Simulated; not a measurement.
**MgCO3: computed property card**

MgCO3:
```yaml
crystal:
  lattice:
    - [2.32426, 1.34191, 4.97666]
    - [-2.32426, 1.34191, 4.97666]
    - [0.00000, -2.68382, 4.97666]
  atoms:
    - { symbol: Mg, position: [0.00000, 0.00000, 0.00000] }
    - { symbol: Mg, position: [0.50000, 0.50000, 0.50000] }
    - { symbol: C, position: [0.25000, 0.25000, 0.25000] }
    - { symbol: C, position: [0.75000, 0.75000, 0.75000] }
    - { symbol: O, position: [0.25000, 0.97282, 0.52718] }
    - { symbol: O, position: [0.75000, 0.02718, 0.47282] }
    - { symbol: O, position: [0.52718, 0.25000, 0.97282] }
    - { symbol: O, position: [0.47282, 0.75000, 0.02718] }
    - { symbol: O, position: [0.97282, 0.52718, 0.25000] }
    - { symbol: O, position: [0.02718, 0.47282, 0.75000] }
```

Space group R-3c (No. 167); conventional cell a = b = 4.649 Å, c = 14.930 Å, α = β = 90.00°, γ = 120.00°.

Method: the unnamed program at the PBEsol level (PAW). The cell and atoms are relaxed at this level. Other levels are named where they apply.

Cell and energy:

| Property | Value |
|---|---|
| Volume per atom | 9.31 Å³ |
| Density | 3.01 g/cm³ |
| Formation energy from the elements (no fitted shifts) | -201 kJ/mol-atom |

Electronic structure:

| Property | Result |
|---|---|
| Band gap | 5.02 eV (indirect) |
| Valence-band maximum | on the Γ–S0 line, 87 % of the way from Γ (k = 0.000, 0.312, -0.312 in fractions of the reciprocal vectors) |
| Conduction-band minimum | on the Γ–T line, 70 % of the way from Γ (2 equivalent valleys) |
| Smallest direct gap on the standard path | 5.65 eV |
| Electron effective mass | 1.1, 1.1, 1.3 mₑ (principal values) |
| HSE06 gap on the PBEsol cell | 7.14 eV |

Mechanics:

| Item | Value |
|---|---|
| Bulk modulus (Birch–Murnaghan fit) | 1070 kbar |
| Pressure derivative B′ | 4.7 |
| Elastic constants (relaxed ions, GPa) | C11 = 252, C12 = 74.8, C13 = 59.0, C14 = 19.7, C33 = 147, C44 = 54.5 |
| Mechanical stability | stable (all eigenvalues of C positive) |
| Hill bulk and shear moduli | 111 and 65.8 GPa |
| Young's modulus | 165 GPa |
| Poisson's ratio | 0.25 |
| Debye temperature from the elastic constants | 735 K |

Dielectric response:

| Quantity | Value |
|---|---|
| Electronic dielectric constant ε∞ (DFPT) | 3.03 (xx = yy), 2.40 (zz) |
| Born charges (a third of the trace) | Mg +2.23, C +2.20, O -1.48 e |

Charges:

| Property | Value |
|---|---|
| Bader charges | Mg +1.75, C +2.24, O -1.33 e |

Measured values beside these (the calculation is for a static lattice, so differences also hold thermal and zero-point effects unless the basis says static lattice):

| quantity | measured | PBEsol | basis and source |
|---|---|---|---|
| ΔH_f (eV/atom) | -2.30 | -2.08 | room temperature; 298 K; as given in Tim J B Holland, Eleanor C R Green, Roger Powell, Journal of Petrology (2018), doi:10.1093/petrology/egy048 |

The first step of the workflow began from a Materials Project structure, measured or hypothetical; the Crystallography Open Database files this formula in space group No. 167, but the cells were not matched. Whether it is the stable phase at ambient conditions was not checked. Symmetry was held in the PBEsol relaxation; whether a distortion lowers the energy is not shown. The references are the lowest solids computed at this level, not always the standard phases (solids in place of the gases).

Potentials: the later of the program's two PAW sets.
